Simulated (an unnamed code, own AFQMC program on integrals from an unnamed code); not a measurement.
**SiNH3 (singlet): AFQMC on the coupled-cluster ladder at distance Si1–N2 = 4.702 Å, cc-pVDZ**

Aim: compute SiNH3 (singlet) with auxiliary-field quantum Monte Carlo on the same integrals as coupled cluster, and set the energies side by side.

Method: cc-pVDZ, frozen cores; program: unnamed code, Gaussian basis, and an in-house AFQMC program on its integrals; all values are calculated.

Plan: PBE (unrestricted); r2SCAN (unrestricted); PBE0 (unrestricted); B3LYP (unrestricted); wB97M-V (unrestricted); B2PLYP (unrestricted); CCSD(T) on RHF; Phaseless AFQMC, CISD trial on RHF; UHF; CCSD(T) on UHF; Phaseless AFQMC, CISD trial on UHF.

2 further runs of the same task are left out: 2 that didn't finish.

## Step 1: What is computed

The geometry derives from a PBE0/def2-TZVP stationary point (not a proven minimum). One bond is set to the value named and the two fragments are kept rigid.

5 atoms, charge 0, spin multiplicity 1.

Atoms are counted from 1 here; the program's logs count them from 0.

Bond lengths: Si1–H3 1.532 Å, N2–H4 1.008 Å, N2–H5 1.008 Å. Angles: H4–N2–H5 112.0°.

## Step 2: PBE (unrestricted)

in.yaml reads:

```yaml
crystal:
  periodic: [false, false, false]
  atoms:
    - {symbol: Si, position_ang: [0.000000, -0.162454, 1.685098]}
    - {symbol: N, position_ang: [0.000000, 0.197090, -3.003136]}
    - {symbol: H, position_ang: [0.000000, 1.352934, 1.911069]}
    - {symbol: H, position_ang: [0.000000, 1.052882, -3.535767]}
    - {symbol: H, position_ang: [0.000000, -0.617981, -3.596628]}
basis:
  gaussian: {orbitals: cc-pVDZ}
magnetization: {spin_polarized: true, initial_magnetization: 0}
hamiltonian: {xc: {name: PBE}}
output: {orbitals: {seedname: orbitals}}
```

Run with:

```bash
$ dft run in.yaml --threads 1 --pin off --events-out ev --progress --plain --max-ram 1382MiB
```

The log of the run:

```text
Functional definition: PBE
  name "PBE"
  cite "Perdew, Burke & Ernzerhof, Phys. Rev. Lett. 77, 3865 (1996) doi:10.1103/PhysRevLett.77.3865"
  parent pbe
  parameter kappa = 0.804
  parameter beta = 0.06672455060314922
  exchange = pbe_x(kappa = kappa, mu = beta*pi^2/3)
  correlation = pbe_c(beta = beta)
610 factors; their error is unknown
mean field evaluation 1: about -9387.5384 eV, gradient 5.2e1 eV
mean field evaluation 2: about -9115.4514 eV, gradient 1.0e2 eV
mean field evaluation 4: about -9390.1015 eV, gradient 2.9e1 eV
mean field evaluation 8: about -9397.0394 eV, gradient 2.2e1 eV
mean field evaluation 16: about -9404.1190 eV, gradient 1.0e0 eV
mean field evaluation 32: about -9405.0571 eV, gradient 4.2e-2 eV
mean field evaluation 64: about -9403.4386 eV, gradient 5.6e0 eV
mean field evaluation 96: about -9404.9981 eV, gradient 5.8e-5 eV
mean field evaluation 128: about -9393.8263 eV, gradient 2.3e1 eV
mean field -9405.05751937 eV, -345.6294888598 hartree, gradient 1.6e-6 eV, S^2 1.002536; 11 other end points of the search recorded, 0 dependent functions left out
reference -9405.05755711 eV, -345.6294902468 hartree; 12, 12 occupied and 35, 35 virtual orbitals, 610 factors
Total energy: -9405.05755711 eV, -345.6294902468 hartree
```

Wall time 7 s (1 thread of Arm Neoverse V2, shared host).

From the report: ⟨S²⟩ of the determinant 1.003 (pure singlet: 0.00). The determinant is far from a pure spin state, so its energy mixes those of several spin states (harmless only where they are near-degenerate, as at dissociation).

## Step 3: r2SCAN (unrestricted)

in.yaml: that of step 2 with these lines changed.

```diff
@@ -11,3 +11,2 @@
 magnetization: {spin_polarized: true, initial_magnetization: 0}
-hamiltonian: {xc: {name: PBE}}
-output: {orbitals: {seedname: orbitals}}
+hamiltonian: {xc: {name: r2SCAN}}
```

Launched as before.

The log of the run, shortened:

```text
Functional definition: r2SCAN
  name "r2SCAN"
  cite "Furness, Kaplan, Ning, Perdew & Sun, J. Phys. Chem. Lett. 11, 8208 (2020) doi:10.1021/acs.jpclett.0c02405"
  cite "Furness, Kaplan, Ning, Perdew & Sun, J. Phys. Chem. Lett. 11, 9248 (2020) doi:10.1021/acs.jpclett.0c03077"
  parent r2scan
[...]
610 factors; their error is unknown
[...]
mean field -9409.55509724 eV, -345.7947717980 hartree, gradient 7.0e-6 eV, S^2 1.011949; 11 other end points of the search recorded, 0 dependent functions left out
reference -9409.55510913 eV, -345.7947722351 hartree; 12, 12 occupied and 35, 35 virtual orbitals, 610 factors
Total energy: -9409.55510913 eV, -345.7947722351 hartree
```

It took 15 s on 1 thread of Arm Neoverse V2, shared host.

From the report: ⟨S²⟩ of the determinant 1.012 (pure singlet: 0.00). The determinant is far from a pure spin state, so its energy mixes those of several spin states (harmless only where they are near-degenerate, as at dissociation).

## Step 4: PBE0 (unrestricted)

in.yaml: that of step 3 with these lines changed.

```diff
@@ -11,2 +11,3 @@
 magnetization: {spin_polarized: true, initial_magnetization: 0}
-hamiltonian: {xc: {name: r2SCAN}}
+hamiltonian: {xc: {name: PBE0}}
+output: {orbitals: {seedname: orbitals}}
```

Launched as before.

The log of the run, shortened:

```text
Functional definition: PBE0
  name "PBE0"
  cite "Adamo & Barone, J. Chem. Phys. 110, 6158 (1999) doi:10.1063/1.478522"
  cite "Perdew, Burke & Ernzerhof, Phys. Rev. Lett. 77, 3865 (1996) doi:10.1103/PhysRevLett.77.3865"
  parent pbe
[...]
453 factors; integrals over basis functions are off by at most 1.3e-3 eV
[...]
mean field -9406.11223170 eV, -345.6682488230 hartree, gradient 3.4e-6 eV, S^2 1.008628; 7 other end points of the search recorded, 0 dependent functions left out
reference -9406.11225917 eV, -345.6682498327 hartree; 12, 12 occupied and 35, 35 virtual orbitals, 453 factors
Total energy: -9406.11225917 eV, -345.6682498327 hartree
```

It took 4.3 s on 1 thread of Arm Neoverse V2, shared host.

From the report: ⟨S²⟩ of the determinant 1.009 (pure singlet: 0.00). The determinant is far from a pure spin state, so its energy mixes those of several spin states (harmless only where they are near-degenerate, as at dissociation).

## Step 5: B3LYP (unrestricted)

in.yaml: that of step 4 with these lines changed.

```diff
@@ -11,3 +11,2 @@
 magnetization: {spin_polarized: true, initial_magnetization: 0}
-hamiltonian: {xc: {name: PBE0}}
-output: {orbitals: {seedname: orbitals}}
+hamiltonian: {xc: {name: B3LYP}}
```

The command is unchanged.

The log of the run, shortened:

```text
Functional definition: B3LYP
  name "B3LYP"
  cite "Stephens, Devlin, Chabalowski & Frisch, J. Phys. Chem. 98, 11623 (1994) doi:10.1021/j100096a001"
  cite "Becke, Phys. Rev. A 38, 3098 (1988) doi:10.1103/PhysRevA.38.3098"
  cite "Lee, Yang & Parr, Phys. Rev. B 37, 785 (1988) doi:10.1103/PhysRevB.37.785"
  cite "Vosko, Wilk & Nusair, Can. J. Phys. 58, 1200 (1980) doi:10.1139/p80-159"
[...]
453 factors; integrals over basis functions are off by at most 1.3e-3 eV
[...]
mean field -9411.92058350 eV, -345.8817018146 hartree, gradient 5.7e-6 eV, S^2 1.006400; 10 other end points of the search recorded, 0 dependent functions left out
reference -9411.92083388 eV, -345.8817110160 hartree; 12, 12 occupied and 35, 35 virtual orbitals, 453 factors
Total energy: -9411.92083388 eV, -345.8817110160 hartree
```

It took 5.5 s on 1 thread of Arm Neoverse V2, shared host.

From the report: ⟨S²⟩ of the determinant 1.006 (pure singlet: 0.00). The determinant is far from a pure spin state, so its energy mixes those of several spin states (harmless only where they are near-degenerate, as at dissociation).

## Step 6: wB97M-V (unrestricted)

in.yaml: that of step 5 with these lines changed.

```diff
@@ -11,2 +11,3 @@
 magnetization: {spin_polarized: true, initial_magnetization: 0}
-hamiltonian: {xc: {name: B3LYP}}
+hamiltonian: {xc: {name: wB97M-V}}
+output: {orbitals: {seedname: orbitals}}
```

The command is unchanged.

The log of the run, shortened:

```text
Functional definition: wB97M-V
  name "wB97M-V"
  cite "Mardirossian & Head-Gordon, J. Chem. Phys. 144, 214110 (2016) doi:10.1063/1.4952647"
  cite "Becke, J. Chem. Phys. 107, 8554 (1997) doi:10.1063/1.475007"
  cite "Vydrov & Van Voorhis, J. Chem. Phys. 133, 244103 (2010) doi:10.1063/1.3521275"
  # Of w^i u^j: cxij and so on, Table III.
[...]
  gx(w, u) = 1 - cx + cx01*u + cx10*w
  gss(w, u) = css00 + css04*u^4 + css10*w + css20*w^2 + css43*w^4*u^3
  gos(w, u) = cos00 + cos10*w + (cos20 + cos21*u)*w^2 + (cos60 + cos61*u)*w^6
[...]
      + integral(e_c_pw_mod_opposite_spin*gos(b97_w_opposite, b97_u_opposite)) + vv10(b, c)
453 factors; integrals over basis functions are off by at most 1.3e-3 eV
153 factors; integrals over basis functions are off by at most 9.3e-6 eV
[...]
mean field -9409.78897746 eV, -345.8033667378 hartree, gradient 1.1e-6 eV, S^2 1.003978; 5 other end points of the search recorded, 0 dependent functions left out
reference -9409.78901743 eV, -345.8033682065 hartree; 12, 12 occupied and 35, 35 virtual orbitals, 453 factors
Total energy: -9409.78901743 eV, -345.8033682065 hartree
```

Wall time 19 s (1 thread of Arm Neoverse V2, shared host).

From the report: ⟨S²⟩ of the determinant 1.004 (pure singlet: 0.00). The determinant is far from a pure spin state, so its energy mixes those of several spin states (harmless only where they are near-degenerate, as at dissociation).

## Step 7: B2PLYP (unrestricted)

in.yaml: that of step 6 with these lines changed.

```diff
@@ -11,3 +11,3 @@
 magnetization: {spin_polarized: true, initial_magnetization: 0}
-hamiltonian: {xc: {name: wB97M-V}}
-output: {orbitals: {seedname: orbitals}}
+hamiltonian: {xc: {name: B2PLYP}}
+correlation: {electrons: outside_noble_gas}
```

Same command.

The log of the run, shortened:

```text
Functional definition: B2PLYP
  name "B2PLYP"
  cite "Grimme, J. Chem. Phys. 124, 034108 (2006) doi:10.1063/1.2148954"
  cite "Becke, Phys. Rev. A 38, 3098 (1988) doi:10.1103/PhysRevA.38.3098"
  cite "Lee, Yang & Parr, Phys. Rev. B 37, 785 (1988) doi:10.1103/PhysRevB.37.785"
[...]
453 factors; integrals over basis functions are off by at most 1.3e-3 eV
[...]
mean field -9404.42551881 eV, -345.6062632678 hartree, gradient 4.2e-8 eV, S^2 1.011327; 6 other end points of the search recorded, 0 dependent functions left out
6 core orbitals not correlated: weight in the atoms' cores, before any rotation towards them, 1.000 or more for the frozen orbitals, at most 0.000 for the correlated occupied ones
reference -9404.42567448 eV, -345.6062689885 hartree; 6, 6 occupied and 35, 35 virtual orbitals, 453 factors
second order -6.93026597 eV of doubles, -0.00000000 eV of singles
Total energy: -9406.29684629 eV, -345.6750332842 hartree
```

It took 5 s on 1 thread of Arm Neoverse V2, shared host.

From the report: ⟨S²⟩ of the determinant 1.011 (pure singlet: 0.00). The determinant is far from a pure spin state, so its energy mixes those of several spin states (harmless only where they are near-degenerate, as at dissociation).

## Step 8: CCSD(T) on RHF

in.yaml: that of step 7 with these lines changed.

```diff
@@ -10,4 +10,3 @@
   gaussian: {orbitals: cc-pVDZ}
-magnetization: {spin_polarized: true, initial_magnetization: 0}
-hamiltonian: {xc: {name: B2PLYP}}
-correlation: {electrons: outside_noble_gas}
+magnetization: {spin_polarized: false}
+correlation: {method: ccsd_t, electrons: outside_noble_gas, hamiltonian_folder: ham}
```

The command is unchanged.

The log of the run, shortened:

```text
Functional definition: HF
  name "HF"
  cite "Fock, Z. Phys. 61, 126 (1930) doi:10.1007/BF01340294"
  parent pbe
[...]
453 factors; integrals over basis functions are off by at most 1.3e-3 eV
[...]
mean field -9382.70049248 eV, -344.8078832756 hartree, gradient 1.6e-6 eV, S^2 0.000000; 13 other end points of the search recorded, 0 dependent functions left out; unrestricted orbitals would lower it
[...]
determinant -9382.70049248 eV, -344.8078832756 hartree, with singles and doubles -9392.76546529 eV, -345.1777642045 hartree
determinant -9382.69709487 eV, -344.8077584159 hartree, with singles and doubles -9392.78081264 eV, -345.1783282092 hartree
determinant -9382.58670879 eV, -344.8037018024 hartree, with singles and doubles -9392.71221018 eV, -345.1758071151 hartree
determinant -9382.01234552 eV, -344.7825943415 hartree, with singles and doubles -9391.14152831 eV, -345.1180856212 hartree
[...]
determinant -9382.69709487 eV, -344.8077584159 hartree, with singles and doubles -9393.76200682 eV, -345.2143864301 hartree
determinant -9382.58670879 eV, -344.8037018024 hartree, with singles and doubles -9393.75001251 eV, -345.2139456474 hartree
[...]
unrestricted determinant -9387.82338051 eV, -344.9961459387 hartree, S^2 1.0261
6 core orbitals not correlated: weight in the atoms' cores, before any rotation towards them, 1.000 or more for the frozen orbitals, at most 0.000 for the correlated occupied ones
reference -9382.70049248 eV, -344.8078832756 hartree; 6, 6 occupied and 35, 35 virtual orbitals, 453 factors
second order -10.59816484 eV of doubles, -0.00000000 eV of singles
cycle   1  -8.19661655 eV  change    -1.8e0 eV  update   1.5e-1
[...]
cycle  33  -11.03979124 eV  change   -1.6e-6 eV  update   4.7e-7
perturbative correction -1.94248666 eV, -0.0713850682 hartree
WARN: these amplitudes may be one of several solutions (largest doubles amplitude 0.89, level shift 10.28 eV)
Total energy: -9395.68277038 eV, -345.2849731890 hartree
```

Run time: 6 s. Hardware: 1 thread of Arm Neoverse V2, shared host.

From the report: correlation -12.9823 eV; T1 0.088; largest double amplitude 0.89. The report flags that the cluster equations may have other roots.

This run also writes the integrals to the folder ham.

[end of part 1 of 2]
